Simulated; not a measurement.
### Question
ZnF₂ (rutile, P4_2/mnm) is relaxed with LDA (plane waves, PAW). What lattice parameters of the conventional cell result?

### Answer
a = 4.630 Å, c = 3.088 Å.

### Question
Give the free coordinates with the occupied sites.

### Answer
In one choice of origin and axes:

| atom | site | symmetry | x | y | z |
|---|---|---|---|---|---|
| Zn | 2a | m.mm | 0.0000 | 0.0000 | 0.0000 |
| F | 4f | m.2m | 0.3033 | 0.3033 | 0.0000 |

### Question
Is it a metal or does it have a gap at this level?

### Answer
A gap of 3.45 eV, direct.

Measured, for comparison: gap (eV) 7.50 [temperature not stated; as given in Dominik Kurzydłowski, Anna Oleksiak, Sharad Babu Pillai et al., Inorganic Chemistry (2020), arXiv:1912.01850] against 3.45; a (Å) 4.704 [room temperature; as given in Dominik Kurzydłowski, Anna Oleksiak, Sharad Babu Pillai et al., Inorganic Chemistry (2020), arXiv:1912.01850] against 4.630; c (Å) 3.134 [room temperature; as given in Dominik Kurzydłowski, Anna Oleksiak, Sharad Babu Pillai et al., Inorganic Chemistry (2020), arXiv:1912.01850] against 3.088. The calculation is for a static lattice.

Symmetry was held in the LDA relaxation.

Potentials: the later of the program's two PAW sets.
